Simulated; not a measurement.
In PBE in a plane-wave PAW code, CaSe in the rock salt structure (Fm-3m) relaxes to a = 5.958 Å. Ca has 6 nearest neighbours from 2.98 Å (octahedral); Se has 6 nearest neighbours from 2.98 Å (octahedral). Against the elements it lies at -2.03 eV/atom, with no fitted shifts.

It is gapped at this level: 2.08 eV (indirect). The valence maximum lies at Γ and the conduction minimum at X (3 equivalent valleys). The screened hybrid HSE06 puts the gap at 3.03 eV. Gap from PBE with spin–orbit coupling: 1.95 eV. The electron mass is 0.29, 0.29, 1.4 mₑ (principal values).

The bulk modulus is 47.8 GPa. The relaxed-ion elastic constants in GPa are C11 = 105, C12 = 19.5, C44 = 26.9. The elastic constants imply a Debye temperature near 325 K. Perturbation theory gives ε∞ = 5.62. Letting the ions move raises it to ε0 = 12.5. Born charges are Ca +2.38, Se -2.38 e. The phonon dispersion is stable (no imaginary branch). Without the LO–TO term the highest mode at Γ lies at 5.07 THz. Bader charges are Ca +1.45, Se -1.45 e.

Measured, for comparison: gap (eV) 3.85 [indirect; temperature not stated; as given in arXiv:2211.14644] against 2.08 (1.95 with spin–orbit coupling); HSE06 3.03; a (Å) 5.916 [room temperature; as given in M J Lucero, T M Henderson, G E Scuseria, Journal of Physics Condensed Matter (2012), arXiv:1111.4515] against 5.958; B₀ (GPa) 51.0 [temperature not stated; as given in S. C. Rakesh Roshan, N. Yedukondalu, Rajmohan Muthaiah et al., ACS Applied Energy Materials (2021), arXiv:2110.13857] against 47.8. The calculation is for a static lattice.

The cell was relaxed with PBE under the symmetry of its start. The references are the lowest solids computed at this level, not always the standard phases. Spin–orbit coupling is left out wherever it is not named.

Potentials: the later of the program's two PAW sets.
